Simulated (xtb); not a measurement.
xtb input (GFN2-xTB):

```bash
xtb mol.xyz --gfn 2 --sp --chrg 1 --uhf 1
```
mol.xyz:
```
4

Al     0.08830293     0.05630075     0.00075444
F     -1.33568991    -0.85161768    -0.01141179
F     -0.12697174     1.54065567    -0.66130369
F      1.33511297    -0.77036129     0.67162574
```

Output:

```
           -------------------------------------------------
          |                Calculation Setup                |
           -------------------------------------------------

           -------------------------------------------------
          |                 G F N 2 - x T B                 |
           -------------------------------------------------

        Reference                      10.1021/acs.jctc.8b01176
      * Hamiltonian:
        H0-scaling (s, p, d)           1.850000    2.230000    2.230000
        zeta-weighting                 0.500000
      * Dispersion:
        s8                             2.700000
        a1                             0.520000
        a2                             5.000000
        s9                             5.000000
      * Repulsion:
        kExp                           1.500000    1.000000
        rExp                           1.000000
      * Coulomb:
        alpha                          2.000000
        third order                    shell-resolved
        anisotropic                    true
        a3                             3.000000
        a5                             4.000000
        cn-shift                       1.200000
        cn-exp                         4.000000
        max-rad                        5.000000

          ...................................................
          :                      SETUP                      :
          :.................................................:
          :  # basis functions                  22          :
          :  # atomic orbitals                  21          :
          :  # shells                            9          :
          :  # electrons                        23          :
          :  max. iterations                   250          :
          :  Hamiltonian                  GFN2-xTB          :
          :  restarted?                      false          :
          :  GBSA solvation                  false          :
          :  PC potential                    false          :
          :  electronic temp.          300.0000000     K    :
          :  accuracy                    1.0000000          :
          :  -> integral cutoff          0.2500000E+02      :
          :  -> integral neglect         0.1000000E-07      :
          :  -> SCF convergence          0.1000000E-05 Eh   :
          :  -> wf. convergence          0.1000000E-03 e    :
          :  Broyden damping             0.4000000          :
          :  net charge                          1          :
          :  unpaired electrons                  1          :
          ...................................................

 iter      E             dE          RMSdq      gap      omega  full diag
   1    -14.8051227 -0.148051E+02  0.237E+01    6.72       0.0  T
   2    -14.7799922  0.251305E-01  0.142E+01    5.70       1.0  T
   3    -14.3078721  0.472120E+00  0.142E+01    2.70       1.0  T
   4    -14.7388819 -0.431010E+00  0.487E+00    5.00       1.0  T
   5    -14.8462706 -0.107389E+00  0.247E+00    5.44       1.0  T
   6    -14.8390198  0.725078E-02  0.206E+00    5.51       1.0  T
   7    -14.8455088 -0.648897E-02  0.123E+00    5.57       1.0  T
   8    -14.8538005 -0.829167E-02  0.527E-01    5.55       1.0  T
   9    -14.8480677  0.573278E-02  0.106E+00    5.55       1.0  T
  10    -14.8509545 -0.288687E-02  0.753E-01    5.57       1.0  T
  11    -14.8531704 -0.221589E-02  0.454E-01    5.57       1.0  T
  12    -14.8539478 -0.777352E-03  0.260E-01    5.56       1.0  T
  13    -14.8540140 -0.662541E-04  0.236E-01    5.56       1.0  T
  14    -14.8543123 -0.298262E-03  0.183E-02    5.56       2.7  T
  15    -14.8543132 -0.894570E-06  0.124E-02    5.56       4.0  T
  16    -14.8543140 -0.809233E-06  0.300E-03    5.56      16.7  T
  17    -14.8543140 -0.190376E-07  0.989E-04    5.56      50.6  T
  18    -14.8543140 -0.154387E-08  0.620E-04    5.56      80.6  T

   *** convergence criteria satisfied after 18 iterations ***

         #    Occupation            Energy/Eh            Energy/eV
      -------------------------------------------------------------
         1        2.0000           -1.1633346             -31.6559
       ...           ...                  ...                  ...
         6        2.0000           -0.8520675             -23.1859
         7        2.0000           -0.8517558             -23.1775
         8        2.0000           -0.8506426             -23.1472
         9        1.9982           -0.8434801             -22.9523
        10        1.9840           -0.8414136             -22.8960
        11        1.9076           -0.8396716             -22.8486
        12        1.1103           -0.8355179             -22.7356 (HOMO)
        13                         -0.6310881             -17.1728 (LUMO)
        14                         -0.4573964             -12.4464
        15                         -0.4019138             -10.9366
        16                         -0.3769999             -10.2587
        17                         -0.3368361              -9.1658
       ...                                ...                  ...
        21                          0.7777587              21.1639
      -------------------------------------------------------------
                  HL-Gap            0.2044298 Eh            5.5628 eV
             Fermi-level           -0.7854022 Eh          -21.3719 eV

 SCC (total)                   0 d,  0 h,  0 min,  0.007 sec
 SCC setup                      ...        0 min,  0.000 sec (  2.168%)
 Dispersion                     ...        0 min,  0.000 sec (  0.954%)
 classical contributions        ...        0 min,  0.000 sec (  0.469%)
 integral evaluation            ...        0 min,  0.001 sec ( 12.168%)
 iterations                     ...        0 min,  0.005 sec ( 67.412%)
 molecular gradient             ...        0 min,  0.001 sec ( 14.588%)
 printout                       ...        0 min,  0.000 sec (  1.937%)

         :::::::::::::::::::::::::::::::::::::::::::::::::::::
         ::                     SUMMARY                     ::
         :::::::::::::::::::::::::::::::::::::::::::::::::::::
         :: total energy             -14.815912152629 Eh    ::
         :: gradient norm              0.018454837843 Eh/a0 ::
         :: HOMO-LUMO gap              5.562817058423 eV    ::
         ::.................................................::
         :: SCC energy               -14.854313936617 Eh    ::
         :: -> isotropic ES            0.210549755110 Eh    ::
         :: -> anisotropic ES         -0.000920257028 Eh    ::
         :: -> anisotropic XC         -0.005506370886 Eh    ::
         :: -> dispersion             -0.001022451855 Eh    ::
         :: repulsion energy           0.038401783987 Eh    ::
         :: add. restraining           0.000000000000 Eh    ::
         :: total charge               1.000000000615 e     ::
         :::::::::::::::::::::::::::::::::::::::::::::::::::::

           -------------------------------------------------
          |                Property Printout                |
           -------------------------------------------------

    * Orbital Energies and Occupations

         #    Occupation            Energy/Eh            Energy/eV
      -------------------------------------------------------------
         1        2.0000           -1.1633346             -31.6559
         2        2.0000           -1.1434420             -31.1146
         3        2.0000           -1.1349941             -30.8848
         4        2.0000           -0.8841899             -24.0600
         5        2.0000           -0.8584840             -23.3605
         6        2.0000           -0.8520675             -23.1859
         7        2.0000           -0.8517558             -23.1775
Note: The following floating-point exceptions are signalling: IEEE_DENORMAL
normal termination of xtb
         8        2.0000           -0.8506426             -23.1472
         9        1.9982           -0.8434801             -22.9523
        10        1.9840           -0.8414136             -22.8960
        11        1.9076           -0.8396716             -22.8486
        12        1.1103           -0.8355179             -22.7356 (HOMO)
        13                         -0.6310881             -17.1728 (LUMO)
        14                         -0.4573964             -12.4464
        15                         -0.4019138             -10.9366
        16                         -0.3769999             -10.2587
        17                         -0.3368361              -9.1658
        18                         -0.3180587              -8.6548
        19                          0.0770492               2.0966
        20                          0.4792265              13.0404
        21                          0.7777587              21.1639
      -------------------------------------------------------------
                  HL-Gap            0.2044298 Eh            5.5628 eV
             Fermi-level           -0.7854022 Eh          -21.3719 eV

     #   Z          covCN         q      C6AA      α(0)
     1  13 Al       2.016     0.768   154.751    29.852
     2   9 F        0.672     0.083     8.704     3.483
     3   9 F        0.672     0.074     8.771     3.496
     4   9 F        0.672     0.074     8.771     3.496

 Mol. C6AA /au·bohr⁶  :        411.402421
 Mol. C8AA /au·bohr⁸  :      23383.661382
 Mol. α(0) /au        :         40.326608

Wiberg/Mayer (AO) data.
largest (>0.10) Wiberg bond orders for each atom

 ---------------------------------------------------------------------------
     #   Z sym  total        # sym  WBO       # sym  WBO       # sym  WBO
 ---------------------------------------------------------------------------
     1  13 Al   3.618 --     4 F    1.256     3 F    1.256     2 F    1.105
     2   9 F    1.463 --     1 Al   1.105     4 F    0.179     3 F    0.179
     3   9 F    1.586 --     1 Al   1.256     2 F    0.179     4 F    0.151
     4   9 F    1.586 --     1 Al   1.256     2 F    0.179     3 F    0.151
 ---------------------------------------------------------------------------

Topologies differ in total number of bonds
Writing topology from bond orders to xtbtopo.mol

molecular dipole:
                 x           y           z       tot (Debye)
 q only:        0.089       0.057       0.001
   full:        0.177       0.113       0.002       0.533
molecular quadrupole (traceless):
                xx          xy          yy          xz          yz          zz
 q only:        0.404       0.038       0.380       0.398      -0.608      -0.784
  q+dip:        0.359       0.084       0.290       0.310      -0.472      -0.649
   full:       -0.596       0.473      -1.067      -1.051       1.621       1.663

           -------------------------------------------------
          | TOTAL ENERGY              -14.815912152629 Eh   |
          | GRADIENT NORM               0.018454837843 Eh/α |
          | HOMO-LUMO GAP               5.562817058423 eV   |
           -------------------------------------------------

------------------------------------------------------------------------
------------------------------------------------------------------------
 total:
 SCF:
```
